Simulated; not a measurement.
Problem. BaTiO3 in space group P4mm (No. 99; Ti on 1b, Ba on 1a, O on 1b, O on 2c) is relaxed with DFT-LDA with PAW potentials. What lattice parameters of the conventional cell result?

Solution. a = 3.926 Å, c = 3.974 Å.

Problem. Give the free coordinates with the occupied sites.

Solution. In one choice of origin and axes:

```tsv
atom	site	symmetry	x	y	z
Ti	1b	4mm	0.5000	0.5000	0.4411
Ba	1a	4mm	0.0000	0.0000	0.9287
O	1b	4mm	0.5000	0.5000	0.9075
O	2c	2mm.	0.0000	0.5000	0.4143
```

Problem. Is it a metal or does it have a gap at this level?

Solution. A gap of 1.85 eV, indirect.

Measured, for comparison: gap (eV) 3.26 [optical gap; temperature not stated; as given in Jiangang He, Cesare Franchini, Journal of Physics Condensed Matter (2017), arXiv:1706.08159] against 1.85 (no spin–orbit coupling). The calculation is for a static lattice.

The LDA relaxation kept the symmetry of its start. At this level the phase is dynamically unstable (imaginary phonons). The run is not spin-polarised. Scalar-relativistic: spin–orbit coupling is off unless named, which matters more the heavier the elements.

Potentials: the later of the program's two PAW sets.
